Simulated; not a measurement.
**Question.** C (diamond, Fd-3m) is relaxed with r²SCAN+D4 (plane waves, PAW). What lattice parameters of the conventional cell result?

**Answer.** a = 3.555 Å.

**Question.** Is it a metal or does it have a gap at this level?

**Answer.** A gap of 4.37 eV, indirect.

Measured, for comparison: gap (eV) 5.48 [0 K or low temperature; as given in arXiv:1206.3780] against 4.37; a (Å) 3.553 [static lattice; 0 K; as given in Daniel Mejia-Rodriguez, S. B. Trickey, Physical review. B. (2018), arXiv:1807.09216] against 3.555. The calculation is for a static lattice.

The cell was relaxed with r²SCAN+D4 under the symmetry of its start.

Potentials: the later of the program's two PAW sets.
